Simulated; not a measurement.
**Question.** KI (rock salt, Fm-3m) is relaxed with PBE (plane waves, PAW). What lattice parameters of the conventional cell result?

**Answer.** a = 7.182 Å.

**Question.** Is it a metal or does it have a gap at this level?

**Answer.** A gap of 3.86 eV, direct.

Measured, for comparison: gap (eV) 6.10 [temperature not stated; as given in arXiv:cond-mat/9809176] against 3.86 (no spin–orbit coupling). The calculation is for a static lattice.

The cell was relaxed with PBE under the symmetry of its start. Scalar-relativistic: spin–orbit coupling is off unless named, which matters more the heavier the elements.

Potentials: the later of the program's two PAW sets.
